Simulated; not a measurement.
In r²SCAN in a plane-wave PAW code, SnSe in the orthorhombic phase (Pnma; Sn on 4c, Se on 4c) relaxes to a = 11.688 Å, b = 4.126 Å, c = 4.694 Å. Sn has 3 nearest neighbours from 2.76 Å (trigonal pyramidal); Se has 3 nearest neighbours from 2.76 Å (trigonal pyramidal). Against the elements it lies at -0.45 eV/atom, with no fitted shifts.

The Kohn–Sham gap is 1.01 eV (indirect).

Measured, for comparison: gap (eV) 0.91 [compiled measured gap; temperature not stated; as given in Manish Kothakonda, Aaron D. Kaplan, Eric B. Isaacs et al., ACS Materials Au (2022), arXiv:2208.02841] against 1.01 (no spin–orbit coupling). The calculation is for a static lattice.

The r²SCAN relaxation kept the symmetry of its start. A crystal of weakly bound layers computed without a dispersion correction: the cell and the soft elastic constants depend strongly on that. The references are the lowest solids computed at this level, not always the standard phases. Scalar-relativistic: spin–orbit coupling is off unless named, which matters more the heavier the elements.

Potentials: the earlier of the program's two PAW sets. The files were generated under PBE; for other functionals the program regenerates the frozen cores, and for LDA and PBEsol the local potential too.
